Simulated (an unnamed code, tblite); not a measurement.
**How well does each level of theory give the band gap of 1T (CdI2-type) ZrS2?**

Reference value: 1.7 eV (measured, temperature not stated, no zero-point or thermal correction, fundamental, indirect, our sources range from 1.68 to 1.78; as tabulated in Rybak et al. (2022), arXiv:2210.12074).

| level (code) | value (eV) | cell (Å³/atom) | difference (eV) |
|---|---|---|---|
| GFN2-xTB (tblite) | 0.13 | 24.18 | -1.57 |
| PBE (unnamed code) | 1.13 | 26.42 | -0.57 |
| PBE-D3(BJ) (unnamed code) | 0.66 | 21.81 | -1.04 |
| r²SCAN (unnamed code) | 1.16 | 22.50 | -0.54 |
| dielectric-dependent PBE hybrid (unnamed code) | 1.46 | 22.50 | -0.24 |
| HSE06 (unnamed code) | 1.64 | 22.50 | -0.06 |
| r²SCANh (unnamed code) | 1.95 | 23.97 | +0.25 |

Leaving aside GFN2-xTB (doubt noted below): Once the reference is moved by up to 0.15 eV (a margin picked here for doubts on the reference and the settings, and for temperature and zero-point motion) and values within 0.03 eV count as equal, the nearest can be HSE06 (-0.06 eV), dielectric-dependent PBE hybrid (-0.24 eV) or r²SCANh (+0.25 eV). Farthest off among them: PBE-D3(BJ) (-1.04 eV).

Density-functional gaps are differences of (generalised) Kohn–Sham levels of a static lattice; semilocal ones lie below quasiparticle gaps as a rule. Measured gaps hold zero-point and thermal shifts unless a correction is named. Levels without +SOC have no spin–orbit coupling; where heavier elements are present it shifts gaps, mostly down, and can invert bands.  GFN2-xTB: the cell has another shape than the first-principles one, perhaps another minimum in the same group. GFN2-xTB, PBE-D3(BJ): the gap is read on the k mesh or supercell of the run alone and can be too large. GFN2-xTB: the method was fitted mainly to molecules. PBE: for a layered or molecular solid the relaxed cell lies over 5 % above the published volume, where the minimum can be shallow. PBE, r²SCANh: the cell comes from a level without a dispersion term, which matters for the spacing of layers, chains or molecules. Values are at the level's own relaxed cell; r²SCAN at the measured cell (atoms relaxed with PBEsol); dielectric-dependent PBE hybrid at the measured cell (atoms relaxed with PBEsol); HSE06 at the measured cell (atoms relaxed with PBEsol). Cutoffs and k meshes differ between the levels. The unnamed code's density-functional and Hartree–Fock values are scalar-relativistic unless marked +SOC, with PAW data made under PBE.

Differences are worked out from the printed values.

The unnamed code is a program for electronic structure.
